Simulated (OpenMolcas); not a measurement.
# OF2 (oxygen difluoride) at M06-HF/ANO-L-VDZP

We compute energy and forces of OF2 (oxygen difluoride). 

The calculation is run with OpenMolcas 26.06.

11 further runs of the same task are left out: 11 set aside as unsound or not needed.

**The experiment to reproduce.**

From NIST CCCBDB, for the gas: dipole moment 0.3 D.

The results are compared with them further down.

## Step 1: Starting point

The species is OF2 (3 atoms), meant as a singlet with charge 0. SMILES: `FOF`. The shape is that of a PBE0-D4/def2-TZVP optimisation.

Bond lengths: F1–O2 1.381 Å, O2–F3 1.381 Å. Angles: F1–O2–F3 103.9°.

## Step 2: Energy and forces at M06-HF/ANO-L-VDZP

File job.inp:

```
* F2O Kohn-Sham DFT

&GATEWAY
 Coord
 3
 angstrom
 F        0.953290      -0.339960       0.488270
 O        0.000520       0.563910       0.062040
 F       -0.953810      -0.223960      -0.550310
 Basis = ANO-L-VDZP
 Group = NoSym

&SEWARD

&SCF
 KSDFT = M06HF
 Thresholds = 1e-07 0.0001 0.0001 0.001
 PrOrbitals = 1 1

&ALASKA
```

Run with:

```
$ export MOLCAS_MEM=1860
$ pymolcas job.inp > job.log
```

The log of the run:

```text
--- Start Module: gateway ---
[...]
--- Stop Module: gateway /rc=_RC_ALL_IS_WELL_ ---
[...]
      Basis functions           42
[...]
--- Start Module: scf ---
[...]
       Convergence after   9 Iterations
[...]
::    Total KS-DFT energy                            -274.6828866521
[...]
      Total spin, S                                     0.0000000000
[...]
      Total electronic charge=   26.000000
      Total            charge=   -0.000000
[...]
      Dipole Moment (debye):
      Origin of the operator (angstrom)=   -0.0000   -0.0314   -0.0035
                   X=  4.0371E-04               Y=  4.0932E-01               Z=  4.5046E-02           Total=  4.1179E-01
      Quadrupole Moment (debye*angstrom):
[...]
--- Stop Module: scf /rc=_RC_ALL_IS_WELL_ ---
[...]
--- Start Module: alaska ---
[...]
 *              Molecular gradients               *
 **************************************************
  Irreducible representation: a
 ------------------------------------------------------------------------------------------
                              X                       Y                       Z
 ------------------------------------------------------------------------------------------
  F1                1.12204792562842E-02   -5.65263929232795E-03    5.56624206593437E-03
  O2                1.47218338241162E-05    9.94432540244894E-03    1.09710437629107E-03
  F3               -1.12352010901429E-02   -4.29168611013342E-03   -6.66334644220878E-03
 ------------------------------------------------------------------------------------------
--- Stop Module: alaska /rc=_RC_ALL_IS_WELL_ ---
[...]
```

Run time: 7.5 s. Hardware: 1 thread of Arm Neoverse V2, shared host; peak memory 0.38 GiB.

## Step 3: Summary of results

Level: M06-HF/ANO-L-VDZP.

| quantity | value |
| --- | --- |
| total energy | -274.68289 Eh |
| dipole moment | 0.41 D |
| HOMO energy | -15.84 eV |
| LUMO energy | 1.86 eV |
| HOMO–LUMO gap | 17.69 eV |
| largest force on an atom | 0.707 eV/Å |

In words: The largest force is 0.71 eV/Å: the shape isn't a stationary point for this species at this level. Experiment gives 0.30 D for the dipole moment (NIST CCCBDB), so the computed value is 0.11 D (37 %) too high.
